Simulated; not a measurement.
Property card for CsCl

CsCl:
```
CELL_PARAMETERS angstrom
      3.96942     0.00000     0.00000
      0.00000     3.96942     0.00000
      0.00000     0.00000     3.96942
ATOMIC_POSITIONS crystal
  Cs 0.00000 0.00000 0.00000
  Cl 0.50000 0.50000 0.50000
```

Space group Pm-3m (No. 221), CsCl type; conventional cell a = 3.969 Å, b = 3.969 Å, c = 3.969 Å, α = 90.00°, β = 90.00°, γ = 90.00°.

Method: LDA in a plane-wave PAW code. Structure relaxed to zero pressure with the same functional. Other levels are named where they apply.

Cell and energy:

```yaml
volume_per_atom: 31.27 Å³
density: 4.47 g/cm³
Formation energy from the elements (no fitted shifts): -2.03 eV/atom
```

Electronic structure:

```yaml
band_gap: 4.99 eV (direct)
valence_band_maximum: at Γ
conduction_band_minimum: at Γ
Electron effective mass, band 1 of 2 at the edge: 1.3 along [100], 0.73 along [110], 0.52 along [111] (mₑ)
Electron effective mass, band 2 of 2 at the edge: 0.33 along [100], 0.40 along [110], 0.52 along [111] (mₑ)
Hole effective mass, band 1 of 3 at the edge: 2.7 along [100], 2.7 along [110], 2.7 along [111] (mₑ)
Hole effective mass, band 2 of 3 at the edge: 2.7 along [100], 2.6 along [110], 2.7 along [111] (mₑ)
Hole effective mass, band 3 of 3 at the edge: 0.48 along [100], 0.48 along [110], 0.48 along [111] (mₑ)
```

Mechanics:

```yaml
Bulk modulus (Birch–Murnaghan fit): 24.8 GPa
Pressure derivative B′: 5.2
```

Measured values beside these (the calculation is for a static lattice, so differences also hold thermal and zero-point effects unless the basis says static lattice):

| quantity | measured | LDA | basis and source |
|---|---|---|---|
| B₀ (GPa) | 18.2 | 24.8 | room temperature; as given in arXiv:1605.08080 |
| ΔH_f (eV/atom) | -2.29 | -2.03 | room temperature; 298 K; as given in McBride, Gordon, Reno, NASA TM-4513 (1993) |

Symmetry was held in the LDA relaxation. The references are the lowest solids computed at this level, not always the standard phases (solids in place of the gases). Spin–orbit coupling is left out wherever it is not named.

Potentials: the later of the program's two PAW sets.
